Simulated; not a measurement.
Rock-salt RbI was calculated with r²SCAN (PAW).

Total energies, extrapolated to zero smearing (they compare only within this program, potentials and cutoff):

```json
[
 {"system": "rock-salt RbI, relaxed", "energy (eV/atom)": "-5404.7383"},
 {"system": "bcc Rb", "energy (eV/atom)": "-3277.9980"},
 {"system": "solid iodine", "energy (eV/atom)": "-7528.0239"}
]
```

Work out the enthalpy of formation per atom.

ΔH_f ≈ ΔE = -5404.7383 − [1 × (-3277.9980) + 1 × (-7528.0239)]/2 = -1.727 eV/atom (0 K, no vibrations). The reference value is -1.719 ± 0.03 eV/atom (measured, 298 K, copied from a table, unchecked, not corrected to a static lattice; as tabulated in Wang et al. (2021), doi:10.1038/s41598-021-94550-5), a difference of -0.008 eV/atom.

Spin–orbit coupling, which matters for such heavy atoms, is left out.

The PAW data were made under PBE.
